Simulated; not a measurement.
# NaH₂ (doublet): the correlation ladder, aug-cc-pVTZ, part 2 of 2

Gaussian basis; aug-cc-pVTZ, core rule «outside noble gas», up to 5 orbitals frozen. Earlier steps stand in the parts before.

## (7) CCSDT on UHF

File in.yaml:

```yaml
crystal:
  periodic: [false, false, false]
  atoms:
    - {symbol: Na, position_ang: [0.000000, 0.000000, 0.000000]}
    - {symbol: H, position_ang: [0.000000, 0.000000, -2.065760]}
    - {symbol: H, position_ang: [0.000000, 0.000000, 2.065760]}
basis:
  gaussian: {orbitals: aug-cc-pVTZ}
magnetization: {spin_polarized: true, initial_magnetization: 1}
correlation: {method: ccsdt, electrons: outside_noble_gas}
```

Launch:

```
$ dft run in.yaml --threads 1 --pin off --events-out ev --progress --plain --max-ram 2393MiB
```

Standard output:

```text
Functional definition: HF
  name "HF"
  cite "Fock, Z. Phys. 61, 126 (1930) doi:10.1007/BF01340294"
  parent pbe
  exchange = exact_x
  correlation = 0
1015 factors; integrals over basis functions are off by at most 2.0e-7 eV
mean field evaluation 1: about -4431.7693 eV, gradient 3.8e0 eV
mean field evaluation 2: about -4431.7735 eV, gradient 3.8e0 eV
mean field evaluation 4: about -4432.3056 eV, gradient 1.1e0 eV
mean field evaluation 8: about -4432.3708 eV, gradient 6.2e-3 eV
mean field evaluation 16: about -4432.3643 eV, gradient 2.2e-1 eV
mean field evaluation 32: about -4432.3447 eV, gradient 2.4e-1 eV
mean field evaluation 64: about -4432.3703 eV, gradient 9.0e-2 eV
mean field evaluation 96: about -4431.0460 eV, gradient 2.2e0 eV
mean field evaluation 128: about -4429.4062 eV, gradient 2.3e-3 eV
mean field evaluation 160: about -4427.6896 eV, gradient 1.1e0 eV
mean field evaluation 192: about -4428.7605 eV, gradient 1.1e-3 eV
mean field -4432.37076710 eV, -162.8866213221 hartree, gradient 1.0e-6 eV, S^2 1.034134; 9 other end points of the search recorded, 0 dependent functions left out
determinant -4432.37076710 eV, -162.8866213221 hartree, with singles and doubles -4433.51992731 eV, -162.9288521809 hartree
determinant -4431.39856126 eV, -162.8508934164 hartree, with singles and doubles -4432.88937936 eV, -162.9056799713 hartree
determinant -4429.40618089 eV, -162.7776747883 hartree, with singles and doubles -4429.54640775 eV, -162.7828280305 hartree
5 core orbitals not correlated: weight in the atoms' cores, before any rotation towards them, 1.000 or more for the frozen orbitals, at most 0.000 for the correlated occupied ones
reference -4432.37076710 eV, -162.8866213221 hartree; 2, 1 occupied and 89, 90 virtual orbitals, 1015 factors
second order -0.62815640 eV of doubles, -0.00000000 eV of singles
cycle   1  -0.73814928 eV  change   -1.7e-1 eV  update   6.2e-2
cycle   2  -1.00337417 eV  change   -2.7e-1 eV  update   4.8e-2
cycle   3  -1.10507733 eV  change   -1.0e-1 eV  update   2.7e-2
cycle   4  -1.15145196 eV  change   -4.6e-2 eV  update   1.2e-2
cycle   5  -1.16162986 eV  change   -1.0e-2 eV  update   6.4e-3
cycle   6  -1.17144967 eV  change   -9.8e-3 eV  update   3.2e-3
cycle   7  -1.17307216 eV  change   -1.6e-3 eV  update   1.3e-3
cycle   8  -1.17316858 eV  change   -9.6e-5 eV  update   6.0e-4
cycle   9  -1.17330408 eV  change   -1.4e-4 eV  update   2.9e-4
cycle  10  -1.17304235 eV  change    2.6e-4 eV  update   1.2e-4
cycle  11  -1.17309737 eV  change   -5.5e-5 eV  update   5.0e-5
cycle  12  -1.17309455 eV  change    2.8e-6 eV  update   2.2e-5
cycle  13  -1.17310490 eV  change   -1.0e-5 eV  update   9.3e-6
cycle  14  -1.17310855 eV  change   -3.7e-6 eV  update   3.6e-6
cycle  15  -1.17310897 eV  change   -4.2e-7 eV  update   1.4e-6
cycle  16  -1.17310923 eV  change   -2.6e-7 eV  update   6.2e-7
cycle  17  -1.17310954 eV  change   -3.1e-7 eV  update   2.4e-7
cycle  18  -1.17310963 eV  change   -8.9e-8 eV  update   9.3e-8
cycle  19  -1.17310963 eV  change    2.8e-9 eV  update   3.7e-8
WARN: these amplitudes may be one of several solutions (largest doubles amplitude 0.11, level shift 2.60 eV)
Total energy: -4433.54387673 eV, -162.9297323058 hartree
```

Run time: 68 s. Hardware: 1 thread of AMD EPYC 7B13, shared host; peak memory 1.4 GiB.

From the report: ⟨S²⟩ of the determinant 1.034 (pure doublet: 0.75); correlation -1.1731 eV; T1 0.091; largest double amplitude 0.11. The report flags that the cluster equations may have other roots.

## (8) Full CI

Changes to in.yaml since step 7:

```diff
@@ -8,3 +8,3 @@
   gaussian: {orbitals: aug-cc-pVTZ}
-magnetization: {spin_polarized: true, initial_magnetization: 1}
-correlation: {method: ccsdt, electrons: outside_noble_gas}
+magnetization: {spin_polarized: false, initial_magnetization: 1}
+correlation: {method: fci, electrons: outside_noble_gas}
```

Same command.

Standard output:

```text
Functional definition: HF
  name "HF"
  cite "Fock, Z. Phys. 61, 126 (1930) doi:10.1007/BF01340294"
  parent pbe
  exchange = exact_x
  correlation = 0
1015 factors; integrals over basis functions are off by at most 2.0e-7 eV
mean field evaluation 1: about -4431.5563 eV, gradient 2.7e0 eV
mean field evaluation 2: about -4431.5608 eV, gradient 2.7e0 eV
mean field evaluation 4: about -4431.6507 eV, gradient 1.0e-1 eV
mean field evaluation 8: about -4431.6509 eV, gradient 2.4e-2 eV
mean field evaluation 16: about -4431.6509 eV, gradient 6.0e-5 eV
mean field evaluation 32: about -4431.6456 eV, gradient 1.2e-1 eV
mean field -4432.30126241 eV, -162.8840670719 hartree, gradient 2.1e-6 eV, S^2 0.750000; 6 other end points of the search recorded, 0 dependent functions left out
mean field evaluation 64: about -4432.3056 eV, gradient 1.1e0 eV
mean field evaluation 96: about -4429.5550 eV, gradient 7.2e0 eV
mean field evaluation 128: about -4432.3675 eV, gradient 3.0e-1 eV
determinant -4431.65087663 eV, -162.8601658353 hartree, with singles and doubles -4433.49031062 eV, -162.9277637876 hartree
determinant -4431.07880687 eV, -162.8391426594 hartree, with singles and doubles -4432.87167885 eV, -162.9050294895 hartree
5 core orbitals not correlated: weight in the atoms' cores, before any rotation towards them, 1.000 or more for the frozen orbitals, at most 0.000 for the correlated occupied ones
reference -4431.65087663 eV, -162.8601658353 hartree; 2, 1 occupied and 89, 90 virtual orbitals, 1015 factors
state -4433.54406182 eV, -162.9297391080 hartree
Total energy: -4433.54406182 eV, -162.9297391080 hartree
```

Run time: 14 s. Hardware: 1 thread of AMD EPYC 7B13, shared host; peak memory 0.67 GiB.

From the report: 49,863 determinants, symmetry B1u.

## (9) Natural occupations

Natural occupations of the FCI state about the gap (report; correlated orbitals 1 to 10): 1.864, 1.001, 0.089, 0.018, 0.005, 0.005, 0.004, 0.004, 0.004, 0.003. The count of effectively unpaired electrons, Σ n²(2 − n)², is 1.09; a single determinant of this spin has 1.

## (10) The ladder

The yardstick is full CI for this spin, exact in this basis with these frozen cores. Rows without a time are mean-field rows or come out of runs for another level: lower rungs of the coupled-cluster runs, or the Hartree-Fock search. The times of RCCSD(T), UCCSD(T) include forces.

| method | energy from the lowest ROHF (kJ/mol) | from FCI (kJ/mol) | time |
| --- | --- | --- | --- |
| UHF | -6.7 | +113.2 |  |
| RMP2 | -74.5 | +45.4 |  |
| UMP2 | -67.3 | +52.6 |  |
| RCCSD | -115.9 | +4.0 |  |
| UCCSD | -118.6 | +1.3 |  |
| RCCSD(T) | -119.0 | +0.9 | 36 s |
| UCCSD(T) | -119.5 | +0.4 | 31 s |
| BCCD(T) | -119.1 | +0.8 | 17 s |
| RCCSDT | -119.9 | 0.0 | 80 s |
| UCCSDT | -119.9 | 0.0 | 68 s |
| FCI | -119.9 | 0 | 14 s |

Left out of the table: ROHF (another determinant or state than the rows shown).

The program flags RCCSD(T), UCCSD(T), BCCD(T), RCCSDT, UCCSDT as in doubt (see the logs), so those rows may rest on another solution.

## (11) Results

The summary covers parts 1 to 2.

```
                         quantity                                                      value
          FCI from the ROHF energy                                                 -1.2428 eV
                    RMP2 from FCI                                               +45.4 kJ/mol
                    UMP2 from FCI                                               +52.6 kJ/mol
                   RCCSD from FCI                                                +4.0 kJ/mol
                RCCSD(T) from FCI                                                +0.9 kJ/mol
                UCCSD(T) from FCI                                                +0.4 kJ/mol
levels within 1 kcal/mol (43 meV)  RCCSD, UCCSD, RCCSD(T), UCCSD(T), BCCD(T), RCCSDT, UCCSDT
                    T1 diagnostic                                                      0.069
   effectively unpaired electrons                                                       1.09
```

RCCSD(T) lands +0.9 kJ/mol from the yardstick (0.7 % of the correlation energy). The occupations are near whole numbers, but T1 = 0.069 shows that the orbitals relax strongly. These misses are within one basis, not against nature; the frozen cores of restricted and unrestricted runs differ, which can shift their rows.

Levels on UHF freeze UHF's core orbitals, full CI those of ROHF, so the U rows can settle a little off it for that reason alone.
